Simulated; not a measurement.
# Li₂− (quartet): one geometry, many settings at distance Li1–Li2 = 2.589 Å, part 2 of 2

Gaussian basis; the settings change from run to run. Earlier steps stand in the parts before.

## Step 6: CISD/aug-cc-pVTZ

in.yaml

```yaml
crystal:
  periodic: [false, false, false]
  atoms:
    - {symbol: Li, position_ang: [0.000000, 0.000000, 0.000000]}
    - {symbol: Li, position_ang: [0.000000, 0.000000, 2.589000]}
basis:
  gaussian: {orbitals: aug-cc-pVTZ}
total_charge: -1
magnetization: {spin_polarized: false, initial_magnetization: 3}
correlation: {active_space: {ras: {orbitals: [0, 3, 87], electrons: 3, max_holes: 2, max_particles: 2}, fixed_orbitals: true}}
```

Started as:

```bash
dft run in.yaml --threads 1 --pin off --events-out ev --progress --plain --max-ram 2393MiB
```

Log:

```text
Functional definition: HF
  name "HF"
  cite "Fock, Z. Phys. 61, 126 (1930) doi:10.1007/BF01340294"
  parent pbe
  exchange = exact_x
  correlation = 0
444 factors; integrals over basis functions are off by at most 9.4e-4 eV
mean field evaluation 1: about -400.4134 eV, gradient 5.1e0 eV
mean field evaluation 2: about -400.2902 eV, gradient 5.0e0 eV
mean field evaluation 4: about -404.3241 eV, gradient 9.2e-1 eV
mean field evaluation 8: about -403.3841 eV, gradient 2.1e0 eV
mean field evaluation 16: about -404.2707 eV, gradient 1.8e-6 eV
mean field evaluation 32: about -404.3480 eV, gradient 1.2e-6 eV
mean field evaluation 64: about -404.2707 eV, gradient 1.4e-6 eV
mean field evaluation 96: about -404.3447 eV, gradient 1.1e-1 eV
mean field evaluation 128: about -404.2706 eV, gradient 3.0e-2 eV
mean field evaluation 160: about -404.3382 eV, gradient 1.8e-2 eV
mean field evaluation 192: about -403.8854 eV, gradient 6.9e-1 eV
mean field evaluation 224: about -404.3456 eV, gradient 1.5e-1 eV
mean field evaluation 256: about -403.6098 eV, gradient 9.0e-1 eV
mean field evaluation 288: about -403.0021 eV, gradient 3.0e0 eV
mean field evaluation 320: about -404.2707 eV, gradient 2.8e-6 eV
mean field evaluation 352: about -404.2137 eV, gradient 5.0e-1 eV
mean field -404.34798462 eV, -14.8595143578 hartree, gradient 2.7e-7 eV, S^2 3.750000; 23 other end points of the search recorded, 0 dependent functions left out
reference -404.34798462 eV, -14.8595143578 hartree; 5, 2 occupied and 87, 90 virtual orbitals, 444 factors
state -404.64320445 eV, -14.8703634864 hartree
Total energy: -404.64320445 eV, -14.8703634864 hartree
```

It took 6 s on 1 thread of Arm Neoverse V1, shared host.

From the report: 3,076 determinants.

## Step 7: FCI states/def2-SVPD

in.yaml

```yaml
crystal:
  periodic: [false, false, false]
  atoms:
    - {symbol: Li, position_ang: [0.000000, 0.000000, 0.000000]}
    - {symbol: Li, position_ang: [0.000000, 0.000000, 2.589000]}
basis:
  gaussian: {orbitals: def2-SVPD}
total_charge: -1
magnetization: {spin_polarized: false, initial_magnetization: 3}
hamiltonian: {pseudopotentials: {relativity: none}}
correlation: {active_space: {window: {electrons: 3, orbitals: 22}, states: [{multiplicity: 4, weights: [1, 1]}], fixed_orbitals: true}}
```

Launched as before.

Log:

```text
Functional definition: HF
  name "HF"
  cite "Fock, Z. Phys. 61, 126 (1930) doi:10.1007/BF01340294"
  parent pbe
  exchange = exact_x
  correlation = 0
536 factors; integrals over basis functions are off by at most 1.7e-7 eV
mean field evaluation 1: about -403.1201 eV, gradient 3.6e0 eV
mean field evaluation 2: about -403.1209 eV, gradient 3.6e0 eV
mean field evaluation 4: about -403.7817 eV, gradient 2.0e-1 eV
mean field evaluation 8: about -403.7845 eV, gradient 1.7e-6 eV
mean field evaluation 16: about -403.8241 eV, gradient 3.4e-2 eV
mean field evaluation 32: about -403.7845 eV, gradient 3.4e-3 eV
mean field evaluation 64: about -403.7845 eV, gradient 2.7e-6 eV
mean field evaluation 96: about -403.0972 eV, gradient 6.5e-1 eV
mean field evaluation 128: about -403.6452 eV, gradient 1.6e0 eV
mean field evaluation 160: about -403.8139 eV, gradient 9.1e-1 eV
mean field evaluation 192: about -403.8131 eV, gradient 2.6e-1 eV
mean field evaluation 224: about -403.8241 eV, gradient 3.8e-6 eV
mean field -403.82412463 eV, -14.8402628582 hartree, gradient 3.8e-6 eV, S^2 3.750000; 23 other end points of the search recorded, 0 dependent functions left out
reference -403.82412463 eV, -14.8402628582 hartree; 5, 2 occupied and 19, 22 virtual orbitals, 536 factors
state -404.07978140 eV, -14.8496580713 hartree
state -404.07978079 eV, -14.8496580491 hartree
Total energy: -404.07978110 eV, -14.8496580602 hartree
```

It took 0.57 s on 1 thread of Arm Neoverse V1, shared host.

## Step 8: CASSCF(3,7)/def2-TZVP

in.yaml

```yaml
crystal:
  periodic: [false, false, false]
  atoms:
    - {symbol: Li, position_ang: [0.000000, 0.000000, 0.000000]}
    - {symbol: Li, position_ang: [0.000000, 0.000000, 2.589000]}
basis:
  gaussian: {orbitals: def2-TZVP}
total_charge: -1
magnetization: {spin_polarized: false, initial_magnetization: 3}
hamiltonian: {pseudopotentials: {relativity: scalar}}
correlation: {active_space: {window: {electrons: 3, orbitals: 7}}}
output: {forces: true}
```

Same command.

Log:

```text
Functional definition: HF
  name "HF"
  cite "Fock, Z. Phys. 61, 126 (1930) doi:10.1007/BF01340294"
  parent pbe
  exchange = exact_x
  correlation = 0
304 factors; integrals over basis functions are off by at most 3.6e-4 eV
mean field evaluation 1: about -403.7026 eV, gradient 2.2e0 eV
mean field evaluation 2: about -403.7160 eV, gradient 2.3e0 eV
mean field evaluation 4: about -403.8403 eV, gradient 3.2e-1 eV
mean field evaluation 8: about -403.8418 eV, gradient 1.5e-5 eV
mean field evaluation 16: about -403.8481 eV, gradient 1.6e-1 eV
mean field evaluation 32: about -403.7026 eV, gradient 2.2e0 eV
mean field evaluation 64: about -403.0633 eV, gradient 7.9e-2 eV
mean field evaluation 96: about -403.8488 eV, gradient 2.8e-1 eV
mean field evaluation 128: about -403.8381 eV, gradient 3.9e-1 eV
mean field evaluation 160: about -403.0549 eV, gradient 2.8e-5 eV
mean field evaluation 192: about -403.8418 eV, gradient 6.8e-6 eV
mean field -403.85200694 eV, -14.8412875143 hartree, gradient 1.3e-6 eV, S^2 3.750000; 19 other end points of the search recorded, 0 dependent functions left out
reference -403.85200694 eV, -14.8412875143 hartree; 5, 2 occupied and 23, 26 virtual orbitals, 304 factors
state -404.04948467 eV, -14.8485446870 hartree
1 active orbitals were swapped for others, from the solution at -404.04921181 eV, -14.8485346595 hartree to that at -404.04948467 eV, -14.8485446870 hartree; typed "places" are swapped only where nearly empty or full, and so, without "given_window_search", are "orbital_numbers", "shells" and a window whose orbitals a file names under [Active]
the calculation of the forces begins
Total energy: -404.04948467 eV, -14.8485446870 hartree
Relativity: scalar
Atom 0 at     0.000000     0.000000     0.000000 Å, force     0.000000    -0.000000    -0.458996 eV/Å
Atom 1 at     0.000000     0.000000     2.589000 Å, force    -0.000000     0.000000     0.458996 eV/Å
Dipole moment:    -0.000000     0.000000    -0.000000 e Å
```

Run time: 1.4 s. Hardware: 1 thread of Arm Neoverse V1, shared host.

From the report: 35 determinants; active occupations 1.00, 0.96, 0.96, 0.04, 0.04, 0.00, 0.00.

## Step 9: NEVPT4(SD)(7,7)/pcseg-2

in.yaml

```yaml
crystal:
  periodic: [false, false, false]
  atoms:
    - {symbol: Li, position_ang: [0.000000, 0.000000, 0.000000]}
    - {symbol: Li, position_ang: [0.000000, 0.000000, 2.589000]}
basis:
  gaussian: {orbitals: pcseg-2}
total_charge: -1
magnetization: {spin_polarized: false, initial_magnetization: 3}
correlation: {method: fic_nevpt4_sd, electrons: valence, active_space: {window: {electrons: 7, orbitals: 7}, states: [{multiplicity: 4, weights: [0.5, 1, 0.5]}], root: 0}}
```

Launched as before.

Log:

```text
Functional definition: HF
  name "HF"
  cite "Fock, Z. Phys. 61, 126 (1930) doi:10.1007/BF01340294"
  parent pbe
  exchange = exact_x
  correlation = 0
532 factors; integrals over basis functions are off by at most 1.0e-7 eV
mean field evaluation 1: about -403.6643 eV, gradient 3.1e0 eV
mean field evaluation 2: about -403.6788 eV, gradient 3.1e0 eV
mean field evaluation 4: about -404.0182 eV, gradient 1.0e-1 eV
mean field evaluation 8: about -404.0133 eV, gradient 1.3e-6 eV
mean field evaluation 16: about -404.0234 eV, gradient 5.7e-1 eV
mean field evaluation 32: about -404.0133 eV, gradient 5.6e-3 eV
mean field evaluation 64: about -403.0373 eV, gradient 3.0e-1 eV
mean field evaluation 96: about -403.1570 eV, gradient 7.7e-1 eV
mean field evaluation 128: about -404.0289 eV, gradient 5.1e-1 eV
mean field evaluation 160: about -403.6133 eV, gradient 1.9e-3 eV
mean field evaluation 192: about -404.0007 eV, gradient 2.7e-3 eV
mean field -404.04190181 eV, -14.8482660220 hartree, gradient 7.1e-6 eV, S^2 3.750000; 21 other end points of the search recorded, 0 dependent functions left out
mean field evaluation 224: about -404.0133 eV, gradient 5.5e-6 eV
reference -404.01333650 eV, -14.8472162663 hartree; 5, 2 occupied and 25, 28 virtual orbitals, 532 factors
state -404.00146571 eV, -14.8467800229 hartree
state -404.00146571 eV, -14.8467800229 hartree
state -403.92496403 eV, -14.8439686380 hartree
state -404.00146571 eV, -14.8467800229 hartree; corrected -404.94084267 eV, -14.8813014893 hartree
state -404.00146571 eV, -14.8467800229 hartree; corrected -404.94084267 eV, -14.8813014893 hartree
state -403.92496403 eV, -14.8439686380 hartree; corrected -404.77186265 eV, -14.8750915883 hartree
an earlier search ended where averaged states of different weights were degenerate, so these states were given the mean of their weights and the orbitals were optimised with it
Total energy: -404.94084267 eV, -14.8813014893 hartree
```

Wall time 1.7 s (1 thread of Arm Neoverse V1, shared host).

From the report: 56 determinants; active occupations (of the averaged states) 2.00, 2.00, 1.00, 1.00, 0.38, 0.38, 0.25.

## Step 10: CASCI(3,6)/6-31G

in.yaml

```yaml
crystal:
  periodic: [false, false, false]
  atoms:
    - {symbol: Li, position_ang: [0.000000, 0.000000, 0.000000]}
    - {symbol: Li, position_ang: [0.000000, 0.000000, 2.589000]}
basis:
  gaussian: {orbitals: 6-31G}
total_charge: -1
magnetization: {spin_polarized: false, initial_magnetization: 3}
correlation: {active_space: {window: {electrons: 3, orbitals: 6}, fixed_orbitals: true}}
scf: {lower_state_search: full}
output: {forces: true}
```

Same command.

Log:

```text
Functional definition: HF
  name "HF"
  cite "Fock, Z. Phys. 61, 126 (1930) doi:10.1007/BF01340294"
  parent pbe
  exchange = exact_x
  correlation = 0
252 factors; integrals over basis functions are off by at most 7.0e-5 eV
mean field evaluation 1: about -403.3269 eV, gradient 3.3e0 eV
mean field evaluation 2: about -403.3425 eV, gradient 3.3e0 eV
mean field evaluation 4: about -403.8237 eV, gradient 1.5e-1 eV
mean field evaluation 8: about -403.8236 eV, gradient 2.0e-6 eV
mean field evaluation 16: about -403.8281 eV, gradient 2.6e-1 eV
mean field evaluation 32: about -403.8236 eV, gradient 1.7e-3 eV
mean field evaluation 64: about -403.7392 eV, gradient 1.9e-1 eV
mean field evaluation 96: about -403.8235 eV, gradient 6.0e-2 eV
mean field evaluation 128: about -403.4974 eV, gradient 1.5e0 eV
mean field evaluation 160: about -403.3744 eV, gradient 1.7e-1 eV
mean field evaluation 192: about -403.7633 eV, gradient 5.7e-1 eV
mean field -403.83458460 eV, -14.8406472550 hartree, gradient 2.3e-6 eV, S^2 3.750000; 20 other end points of the search recorded, 0 dependent functions left out
reference -403.83458460 eV, -14.8406472550 hartree; 5, 2 occupied and 13, 16 virtual orbitals, 252 factors
state -403.89670147 eV, -14.8429300080 hartree
the calculation of the forces begins
Total energy: -403.89670147 eV, -14.8429300080 hartree
Atom 0 at     0.000000     0.000000     0.000000 Å, force    -0.000000    -0.000000    -0.553129 eV/Å
Atom 1 at     0.000000     0.000000     2.589000 Å, force     0.000000     0.000000     0.553129 eV/Å
Dipole moment:     0.150228     0.000000     0.000000 e Å
```

Wall time 0.27 s (1 thread of Arm Neoverse V1, shared host).

From the report: 6 determinants; active occupations 1.00, 0.98, 0.98, 0.02, 0.02, 0.00.

## Step 11: The runs in one table

Where basis and cores are those of an earlier FCI/aug-cc-pVTZ run (-404.6959 eV), and the state is the same kind, the miss against it is given.

```tsv
level	correlated	functions	energy (eV)	from FCI (meV)	time
CISD/def2-mTZVP	outside noble gas	16	-403.2621		0.09 s
CCSD(T) on UHF/def2-TZVP	outside noble gas	28	-404.0560		1 s
HF/6-31G		18	-403.8346		0.18 s
NEVPT4(SD)(7,7)/6-31G (beside a point charge)	all	18	-402.9003		2.1 s
CISD/aug-cc-pVTZ	outside noble gas	92	-404.6432	52.7	6 s
FCI states/def2-SVPD (several states)	outside noble gas	24	-404.0798		0.57 s
CASSCF(3,7)/def2-TZVP (relativity set)		28	-404.0495		1.4 s
NEVPT4(SD)(7,7)/pcseg-2 (lowest root of an average)	valence	30	-404.9408		1.7 s
CASCI(3,6)/6-31G		18	-403.8967		0.27 s
```

## Step 12: Outcome

What follows sums up all 2 parts.

```
quantity                    value
    runs                        9
quickest  CISD/def2-mTZVP, 0.09 s
 slowest    CISD/aug-cc-pVTZ, 6 s
```

Total energies in different bases, with other cores or another treatment of relativity can't be set against each other. CISD/aug-cc-pVTZ took 67 times as long as CISD/def2-mTZVP; the jobs differ in more than the method.
